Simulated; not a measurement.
Cu3Au (Cu3Au type, Pm-3m), PBE in a plane-wave PAW code, all energies at zero smearing, with the estimated change up to a 700 eV cutoff added, with one set of potentials and settings (totals compare only within such a set). Cell of 4 atoms (3 Cu, 1 Au): -33025.027 eV.

| element | reference phase | E (eV/atom) |
|---|---|---|
| Cu | Fm-3m, 1 atoms in the cell | -6625.1757 |
| Au | Fm-3m, 1 atoms in the cell | -13149.3277 |

Formation energy per atom, worked out: (-33025.027 − 3×(-6625.1757) − 1×(-13149.3277))/4 = -0.043 eV/atom (-4 kJ per mol of atoms), at 0 K, without zero-point energy or fitted corrections.

Measured, for comparison: ΔH_f (eV/atom) -0.07 [room temperature; 320 K; as given in Niraj K. Nepal, Santosh Adhikari, Jefferson E. Bates et al., Physical review. B. (2019), arXiv:1905.09348] against -0.04. The calculation is for a static lattice.

Symmetry was held in the PBE relaxation; of distortions, only those at the zone centre were tested. The run is not spin-polarised. The references are the lowest solids computed at this level, not always the standard phases. Scalar-relativistic: spin–orbit coupling is off unless named, which matters more the heavier the elements.

Potentials: the later of the program's two PAW sets.
